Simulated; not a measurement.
**Computed properties of Cu**

Cu:
```
CELL_PARAMETERS angstrom
      0.00000     1.75917     1.75917
      1.75917     0.00000     1.75917
      1.75917     1.75917     0.00000
ATOMIC_POSITIONS crystal
  Cu 0.00000 0.00000 0.00000
```

Space group Fm-3m (No. 225), fcc (Cu type); conventional cell a = b = c = 3.518 Å, α = β = γ = 90.00°.

Method: plane-wave PAW LDA. Geometry: relaxed at this level of theory. Other levels are named where they apply.

Cell and energy:

```
Property              Value
---------------  ----------
Volume per atom    10.89 Å³
Density          9.69 g/cm³
```

Electronic structure:

```
Item                                                                        Result
------------------------------------  --------------------------------------------
Electronic character                                             metallic (no gap)
Density of states at the Fermi level  0.29 states/eV per atom (mean over ±0.08 eV)
```

Measured values beside these (the calculation is for a static lattice, so differences also hold thermal and zero-point effects unless the basis says static lattice):

| quantity | measured | LDA | basis and source |
|---|---|---|---|
| a (Å) | 3.595 | 3.518 | static lattice; 0 K; as given in Gábor I. Csonka, John P. Perdew, Adrienn Ruzsinszky et al., Physical Review B (2009), arXiv:0903.4037 |

The LDA relaxation kept the symmetry of its start. The run is not spin-polarised.

Potentials: the later of the program's two PAW sets.
